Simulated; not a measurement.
System: chalcopyrite CuGaS2. Method: PBEsol (plane waves, PAW).

Settings: plane-wave cutoff 520 eV, 10×10×10 k mesh, Fermi–Dirac smearing 0.01 eV, no spin polarisation, scalar-relativistic PAW data made under PBE.

Shape and atoms are relaxed at each volume.

The direct gap at Γ against volume; x = 100 ln(V/18.268 Å³). One gap is withheld.

```json
[
 {"V (Å³/atom)": "17.538", "x": "-4.08", "gap (eV)": "?"},
 {"V (Å³/atom)": "17.903", "x": "-2.02", "gap (eV)": "0.908"},
 {"V (Å³/atom)": "18.268", "x": "0.00", "gap (eV)": "0.804"},
 {"V (Å³/atom)": "18.634", "x": "1.98", "gap (eV)": "0.705"},
 {"V (Å³/atom)": "18.999", "x": "3.92", "gap (eV)": "0.610"}
]
```

Fit a straight line to the rows shown, give the volume deformation potential and predict the withheld gap.

Means of the 4 rows: x̄ = 0.970, ȳ = 0.7568 eV. Σ(x − x̄)(y − ȳ) = -0.9833 and Σ(x − x̄)² = 19.604, so the slope is -0.0502 eV per unit of x, and dE_g/d ln V = -5.0 eV. At x = -4.08: 0.7568 + (-0.0502) × (-4.08 − (0.970)) = 1.010 eV. The run gives 1.017 eV, 0.007 eV above the line, as the curve bends the same way over all rows.

Measured, for comparison: band gap 2.5 eV (temperature not stated, no zero-point or thermal correction, direct or pseudo-direct at Γ; as tabulated in Ghosh et al. (2024), arXiv:2401.16805).

Spin–orbit coupling is not included.
